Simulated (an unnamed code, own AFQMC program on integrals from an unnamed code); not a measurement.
# CH2B (doublet): AFQMC on the coupled-cluster ladder at distance B1–C2 = 2.169 Å, cc-pVDZ, part 2 of 2

unnamed code, Gaussian basis, and an in-house AFQMC program on its integrals; all values are calculated; cc-pVDZ, frozen cores. Earlier steps stand in the parts before.

### Step 9. CCSDT(Q) on UHF

in.yaml

```yaml
crystal:
  periodic: [false, false, false]
  atoms:
    - {symbol: B, position_ang: [0.000000, 0.000000, 1.058788]}
    - {symbol: C, position_ang: [0.000000, 0.000000, -1.110212]}
    - {symbol: H, position_ang: [0.000000, 0.000000, 2.231248]}
    - {symbol: H, position_ang: [0.000000, 0.000000, -2.179824]}
basis:
  gaussian: {orbitals: cc-pVDZ}
magnetization: {spin_polarized: true, initial_magnetization: 1}
correlation: {method: ccsdt_q, electrons: outside_noble_gas}
```

The run is started by

```bash
dft run in.yaml --threads 1 --pin off --events-out ev --progress --plain --max-ram 1382MiB
```

The program printed, cut to the lines that bear on the results:

```text
Functional definition: HF
  name "HF"
  cite "Fock, Z. Phys. 61, 126 (1930) doi:10.1007/BF01340294"
  parent pbe
[...]
662 factors; integrals over basis functions are off by at most 2.0e-7 eV
[...]
mean field -1726.29097383 eV, -63.4400231661 hartree, gradient 1.8e-6 eV, S^2 2.068076; 7 other end points of the search recorded, 0 dependent functions left out
determinant -1726.29097383 eV, -63.4400231661 hartree, with singles and doubles -1730.96848704 eV, -63.6119186062 hartree
determinant -1724.95265046 eV, -63.3908406894 hartree, with singles and doubles -1730.44793906 eV, -63.5927888208 hartree
determinant -1724.56521598 eV, -63.3766027351 hartree, with singles and doubles -1729.86607914 eV, -63.5714058629 hartree
determinant -1722.90936155 eV, -63.3157512071 hartree, with singles and doubles -1730.33322846 eV, -63.5885732838 hartree
determinant -1726.29097383 eV, -63.4400231661 hartree, with singles and doubles -1731.01491376 eV, -63.6136247565 hartree
determinant -1724.95265046 eV, -63.3908406894 hartree, with singles and doubles -1730.60546135 eV, -63.5985776581 hartree
2 core orbitals not correlated: weight in the atoms' cores, before any rotation towards them, 1.000 or more for the frozen orbitals, at most 0.000 for the correlated occupied ones
reference -1726.29097383 eV, -63.4400231661 hartree; 5, 4 occupied and 31, 32 virtual orbitals, 662 factors
second order -3.43878156 eV of doubles, -0.00000000 eV of singles
cycle   1  -4.07822001 eV  change   -6.4e-1 eV  update   8.2e-2
[...]
cycle  45  -5.06528145 eV  change   -4.9e-7 eV  update   1.5e-7
perturbative correction -0.04417128 eV, -0.0016232645 hartree
Total energy: -1731.40042656 eV, -63.6277920906 hartree
```

Wall time 27 s (1 thread of Intel Xeon Platinum 8259CL at 2.50GHz (Skylake/Cascade Lake), shared host).

From the report: ⟨S²⟩ of the determinant 2.068 (pure doublet: 0.75); correlation -5.1095 eV; T1 0.091; largest double amplitude 0.31. The determinant is far from a pure spin state, so its energy mixes those of several spin states (harmless only where they are near-degenerate, as at dissociation).

### Step 10. Phaseless AFQMC, CISD trial on UHF

It reads the integrals that the CCSD(T) run on this determinant wrote.

The run is started by

```bash
afqmc ham --method phaseless --trial cisd --walkers 60 --populations 1 --least-time 40 --time-step 0.005 --steps-per-block 50 --equilibration-blocks 40 --max-blocks 300 --target-error 0.00072 --factor-cut 1e-05 --start spin_pure --seed 5632 --release-times 0.24,0.51,0.99,1.62,2.4 --release-step 0.03 --release-every 4 --taylor-order 6
```

The program printed:

```text
orbitals 36  electrons 5 4  factors 263 of 354
reference energy -63.44002281 Eh
CCSD correlation -0.17360130 Eh in 21 cycles, weight of the determinant in the CISD state 0.7986
energy of the start -63.574165 Eh
 block  time / (1/Eh)  mean weight  energy / Eh
     1     0.250  1.0017  -63.593310
     2     0.500  0.9985  -63.601492
     3     0.750  0.9968  -63.609198
     4     1.000  0.9997  -63.612855
     5     1.250  1.0000  -63.613055
     6     1.500  0.9985  -63.615677
     7     1.750  1.0002  -63.611850
     8     2.000  0.9999  -63.610507
     9     2.250  1.0001  -63.612203
    10     2.500  1.0000  -63.621529
    17     4.250  0.9994  -63.633968
    25     6.250  1.0003  -63.623942
    33     8.250  0.9987  -63.631343
    41    10.250  0.9994  -63.622433
    49    12.250  0.9980  -63.624395
    57    14.250  1.0013  -63.620097
    65    16.250  0.9984  -63.626710
    73    18.250  0.9996  -63.620732
    81    20.250  0.9977  -63.626428
    89    22.250  1.0003  -63.624406
    97    24.250  1.0003  -63.643656
   105    26.250  1.0014  -63.639578
   113    28.250  1.0004  -63.634358
   121    30.250  1.0007  -63.628615
   129    32.250  1.0016  -63.641835
   137    34.250  0.9981  -63.622549
   145    36.250  0.9991  -63.627448
   153    38.250  0.9978  -63.614204
   161    40.250  1.0012  -63.629479
   169    42.250  1.0027  -63.633706
   177    44.250  0.9994  -63.629186
   185    46.250  1.0002  -63.631832
   193    48.250  0.9992  -63.639875
   201    50.250  1.0014  -63.625628
   209    52.250  1.0000  -63.630754
   217    54.250  1.0021  -63.630377
   225    56.250  0.9995  -63.624616
   233    58.250  1.0011  -63.624924
   241    60.250  1.0021  -63.625265
   249    62.250  1.0006  -63.621777
   257    64.250  0.9996  -63.635831
   265    66.250  1.0014  -63.622042
   273    68.250  0.9974  -63.631247
   281    70.250  1.0016  -63.625978
   289    72.250  1.0001  -63.631539
   297    74.250  0.9996  -63.616837
   305    76.250  1.0011  -63.624818
   313    78.250  0.9997  -63.625969
   321    80.250  1.0006  -63.628850
   329    82.250  1.0017  -63.632370
   337    84.250  1.0014  -63.632493
blocks merged  error / Eh  count
     1  0.000402  300
     2  0.000499  150
     4  0.000611  75
     8  0.000757  37
    16  0.000743  18
    32  0.000738  9
released: time / (1/Eh)  energy / Eh  error  mean overlap
  0.24  -63.630389  0.000843  1.0017
  0.51  -63.631455  0.001174  0.9973
  0.99  -63.631003  0.001197  0.9941
  1.62  -63.632295  0.001327  0.9791
  2.40  -63.629521  0.002095  1.0156
energy -63.629483 +/- 0.000757 Eh
```

Energy -1731.4464 ± 0.0206 eV. Caveats: constraint bias not in the error; large difference.

### Step 11. Phaseless AFQMC, single-determinant trial on UHF

It reads the integrals that the CCSD(T) run on this determinant wrote.

The run is started by

```bash
afqmc ham --method phaseless --trial hf --walkers 120 --populations 1 --least-time 40 --time-step 0.005 --steps-per-block 20 --equilibration-blocks 160 --max-blocks 600 --target-error 0.00216 --factor-cut 1e-05 --start spin_pure --seed 4011 --taylor-order 6
```

The program printed:

```text
orbitals 36  electrons 5 4  factors 263 of 354
reference energy -63.44002281 Eh
CCSD correlation -0.17360130 Eh in 21 cycles, weight of the determinant in the CISD state 0.7986
energy of the start -63.455828 Eh
 block  time / (1/Eh)  mean weight  energy / Eh
     1     0.100  1.0000  -63.488849
     2     0.200  1.0007  -63.510997
     3     0.300  1.0015  -63.539476
     4     0.400  1.0014  -63.554605
     5     0.500  1.0007  -63.565259
     6     0.600  1.0017  -63.576941
     7     0.700  1.0005  -63.587930
     8     0.800  1.0006  -63.598800
     9     0.900  0.9994  -63.599195
    10     1.000  1.0014  -63.609126
    15     1.500  1.0001  -63.617419
    29     2.900  0.9985  -63.621439
    43     4.300  1.0005  -63.643842
    57     5.700  0.9996  -63.633777
    71     7.100  0.9990  -63.620544
    85     8.500  0.9990  -63.623367
    99     9.900  0.9988  -63.607880
   113    11.300  1.0015  -63.667216
   127    12.700  0.9998  -63.624666
   141    14.100  0.9994  -63.633343
   155    15.500  0.9995  -63.624518
   169    16.900  1.0023  -63.646624
   183    18.300  1.0022  -63.628801
   197    19.700  0.9996  -63.630015
   211    21.100  0.9999  -63.642846
   225    22.500  0.9999  -63.628042
   239    23.900  0.9978  -63.626566
   253    25.300  0.9991  -63.629439
   267    26.700  1.0001  -63.647652
   281    28.100  1.0030  -63.632644
   295    29.500  0.9983  -63.630005
   309    30.900  0.9999  -63.610595
   323    32.300  1.0003  -63.643820
   337    33.700  1.0004  -63.634959
   351    35.100  1.0010  -63.611321
   365    36.500  1.0010  -63.659313
   379    37.900  1.0000  -63.637666
   393    39.300  0.9984  -63.623390
   407    40.700  0.9997  -63.612452
   421    42.100  1.0010  -63.609524
   435    43.500  1.0004  -63.652661
   449    44.900  1.0015  -63.650234
   463    46.300  1.0009  -63.657996
   477    47.700  0.9971  -63.635689
   491    49.100  1.0012  -63.620472
   505    50.500  1.0009  -63.634150
   519    51.900  1.0004  -63.629630
   533    53.300  0.9988  -63.630292
   547    54.700  1.0008  -63.618071
blocks merged  error / Eh  count
     1  0.000718  400
     2  0.000948  200
     4  0.001227  100
     8  0.001496  50
    16  0.001699  25
    32  0.002003  12
energy -63.633048 +/- 0.001699 Eh
```

Energy -1731.5434 ± 0.0462 eV. Caveats: constraint bias not in the error; large difference.

### Step 12. All levels side by side

On the UHF determinant, counted from CCSDT(Q) (a yardstick, not exact):

```
                                                             level  energy (eV)  from CCSDT(Q) (meV)  statistical error (meV)
                                                                HF   -1726.2910              +5109.5                                  
                                                               MP2   -1729.7297              +1670.7                                  
                                                              CCSD   -1731.0149               +385.5                                  
                                                           CCSD(T)   -1731.2014               +199.1                                  
                                                          CCSDT(Q)   -1731.4004                  0.0                                  
               Phaseless AFQMC, CISD trial, step 0.005, 60 walkers   -1731.4464                -46.0                     20.6
Phaseless AFQMC, single-determinant trial, step 0.005, 120 walkers   -1731.5434               -143.0                     46.2
```

The functionals' totals stand on their own zeros and serve differences with other points: PBE -1733.736 eV; r2SCAN -1735.481 eV; PBE0 -1733.973 eV; B3LYP -1736.546 eV; wB97M-V -1735.131 eV; B2PLYP -1734.172 eV.

### Step 13. What came out

This closing draws on all 2 parts.

| quantity | value |
| --- | --- |
| CCSD(T) on UHF from CCSDT(Q) | +199.1 meV |
| Phaseless AFQMC, CISD trial on UHF from CCSDT(Q) | -46.0 ± 20.6 meV |
| Phaseless AFQMC, single-determinant trial on UHF from CCSDT(Q) | -143.0 ± 46.2 meV |

On UHF the phaseless walk with the CISD trial lies -46.0 meV from CCSDT(Q), within three error bars. Error bars are statistical and leave out the constraint, the time step and what remains of the start.
